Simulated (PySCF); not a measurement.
**Computed and published core binding energies of `CCCCO`**

The experiment to reproduce (core binding energies): C 1s of C4 292.03 eV [1]; O 1s of O5 538.58 eV [1]. Sources and the comparison follow the method.

Compound: C₄H₁₀O.
Atom-mapped SMILES: `[CH3:1][CH2:2][CH2:3][CH2:4][OH:5]`

Structure used (GFN2-xTB), in Å, numbered top down from 1:
```
atom  x, y, z in Å
C1     2.0743    0.0124   -0.1646
C2     0.6416    0.4466   -0.4484
C3    -0.3597   -0.6511   -0.0895
C4    -1.8028   -0.2742   -0.4334
O5    -2.3272    0.7428    0.3861
H6     2.1960   -0.2332    0.8880
H7     2.3298   -0.8660   -0.7528
H8     2.7724    0.8081   -0.4137
H9     0.4268    1.3493    0.1301
H10    0.5405    0.6953   -1.5082
H11   -0.1062   -1.5623   -0.6344
H12   -0.2991   -0.8662    0.9793
H13   -2.4588   -1.1337   -0.2758
H14   -1.8645    0.0176   -1.4930
H15   -1.7675    1.5226    0.3029
```

Theory: delta-SCF UKS SCAN, pcX-2 on the ionised atom, pcseg-1 elsewhere, spin-free X2C (PySCF). Binding energies are ΔSCF values: E(core-ionised, relaxed orbitals) − E(ground state) at a fixed geometry, referred to the vacuum level.

| atom | environment | level | this calculation (eV) | reference (eV) | difference (eV) | source |
| --- | --- | --- | --- | --- | --- | --- |
| C4 | carbinol carbon (C–OH) | C 1s | 291.98 | 292.03 | -0.05 | [1] |
| O5 | alcohol oxygen | O 1s | 538.56 | 538.58 | -0.02 | [1] |

[1] measured, gas; Abu-samha, Wang, Carroll, Saethre, Boerve, Phys. Chem. Chem. Phys. 2026 (oxygen 1s photoelectron spectroscopy of gaseous alcohols) Note: vertical.

Problem. How well does this level of theory reproduce the measurements here?

Solution. Over the 2 different measured values (2 distinct lines) the mean signed difference is -0.04 eV, the mean unsigned one 0.04 eV and the largest 0.05 eV. The calculation is vertical and has no vibrational structure, and measured positions depend on the energy calibration.

Problem. What does the calculation give for the levels without a reference value here?

Solution. C1 C 1s 290.61 eV; C2 C 1s 290.69 eV; C3 C 1s 290.50 eV.

Lowest listed C 1s: C3, bonded to 2 C and 2 H. Highest, 1.48 eV above it: C4, bonded to O, C and 2 H. The widest gap between neighbouring values is 1.29 eV, between 290.69 and 291.98 eV. Summing the Pauling electronegativity differences to the bonded atoms, each weighted by its formal bond order, gives -0.70 for the lowest site and +0.19 for the highest; no listed site has a larger sum than the highest. The smallest sum, -1.05, belongs to C1, 0.11 eV above the lowest.

Geometry: GFN2-xTB, one conformer, isolated molecule.

The PySCF run behind this (15 atoms in its input) took 38 s on one thread (processor not recorded).
